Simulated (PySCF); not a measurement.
# H2CO (formaldehyde): CCSD(T)/def2-TZVPP

What is the vertical ionisation energy of H2CO (formaldehyde) at CCSD(T)/def2-TZVPP? The job is set up through a Python script.

Program for the calculation: PySCF 2.14.0.

1 further run of the same task is left out (set aside as unsound or not needed). Runs told in other sessions of the task aren't counted.

**Experimental background.**

From NIST CCCBDB, for the gas: vertical ionisation energy 10.88 eV.

How close the calculation comes is told below.

### 1 The molecule

H2CO has 4 atoms, charge 0, and is taken as a singlet. SMILES: `C=O`. The coordinates come from a PBE0-D4/def2-TZVP relaxation.

Bond lengths: C1–O2 1.195 Å, C1–H3 1.109 Å, C1–H4 1.109 Å. Angles: O2–C1–H3 122.0°, O2–C1–H4 122.0°, H3–C1–H4 116.0°.

### 2 A single-point energy at CCSD(T)/def2-TZVPP

run.py

```python
from pyscf import gto, scf, cc

mol = gto.Mole()
mol.atom = '''
C       -0.002800      -0.002200      -0.003300
O        0.692000       0.544400       0.801300
H       -0.544800       0.559700      -0.790500
H       -0.144300      -1.101900      -0.007500
'''
mol.charge = 0
mol.spin = 0
mol.basis = 'def2-tzvpp'
mol.max_memory = 1860
mol.verbose = 3
mol.build()

mf = scf.RHF(mol)
mf.conv_tol = 1e-10
mf.kernel()
if not mf.converged:
    mf = mf.newton().run(mf.mo_coeff, mf.mo_occ)

mycc = cc.CCSD(mf, frozen=2)
mycc.kernel()
e_t = mycc.ccsd_t()
etot = mycc.e_tot + e_t
print(f'total energy: {etot:.8f} hartree')
```

Launch:

```bash
$ OMP_NUM_THREADS=1 python run.py
```

What it wrote:

```text
converged SCF energy = -113.917664026157
E(CCSD) = -114.3212272660608  E_corr = -0.4035632399036453
CCSD(T) correction = -0.0162145096300171
total energy: -114.33744178 hartree
```

It took 17 s on 1 thread of Arm Neoverse V1, shared host; peak memory 0.44 GiB.

### 3 The doublet cation at the same level

input.py

```python
from pyscf import gto, cc

molecule = gto.M(
    atom='''
C   -0.002800  -0.002200  -0.003300
O    0.692000   0.544400   0.801300
H   -0.544800   0.559700  -0.790500
H   -0.144300  -1.101900  -0.007500
''',
    max_memory=1860,
    spin=1,
    basis='def2-tzvpp',
    verbose=3,
    charge=1,
)

mf = molecule.UHF()
mf.conv_tol = 1e-10
mf.kernel()
if not mf.converged:
    mf = mf.newton().run(mf.mo_coeff, mf.mo_occ)

mycc = cc.CCSD(mf, frozen=2)
mycc.kernel()
e_t = mycc.ccsd_t()
e_tot = mycc.e_tot + e_t
print('E = %.10f Eh' % e_tot)
```

Launch:

```bash
$ OMP_NUM_THREADS=1 python input.py
```

What it wrote:

```text
converged SCF energy = -113.570171584135  <S^2> = 0.7856385  2S+1 = 2.0353265
E(UCCSD) = -113.9254387458221  E_corr = -0.3552671616867089
UCCSD(T) correction = -0.013831238178934
E = -113.9392699840 Eh
```

Wall time 80 s (1 thread of Arm Neoverse V1, shared host); peak memory 2.8 GiB.

### 4 Outcome

Level: CCSD(T)/def2-TZVPP, 2 core orbitals frozen.

| quantity | value |
| --- | --- |
| singlet H2CO: total energy | -114.33744 Eh |
| singlet H2CO: dipole moment (Hartree–Fock density) | 2.76 D |
| singlet H2CO: HOMO energy (Hartree–Fock orbitals) | -12.00 eV |
| singlet H2CO: LUMO energy (Hartree–Fock orbitals) | 3.04 eV |
| singlet H2CO: HOMO–LUMO gap (Hartree–Fock orbitals) | 15.04 eV |
| singlet H2CO: correlation energy (2 core orbitals frozen) | -419.8 mEh |
| singlet H2CO: (T) correction | -16.21 mEh |
| singlet H2CO: T1 diagnostic | 0.015 |
| doublet cation: total energy | -113.93927 Eh |
| doublet cation: HOMO energy (Hartree–Fock orbitals) (highest over α and β) | -23.90 eV |
| doublet cation: LUMO energy (Hartree–Fock orbitals) (lowest over α and β) | -7.16 eV |
| doublet cation: correlation energy (2 core orbitals frozen) | -369.1 mEh |
| doublet cation: (T) correction | -13.83 mEh |
| doublet cation: ⟨S²⟩ of the reference determinant | 0.786 |
| doublet cation: T1 diagnostic | 0.039 |
| vertical ionisation energy (to the doublet cation) | 10.835 eV |

What this shows: Removing an electron at fixed nuclei costs 10.83 eV (250 kcal/mol). The measured vertical value is 10.88 eV (NIST CCCBDB): this level is 0.05 eV (0.4 %) too low. The triples (singlet H2CO) make up 3.9 % of the correlation energy. The triples (doublet cation) make up 3.7 % of the correlation energy.
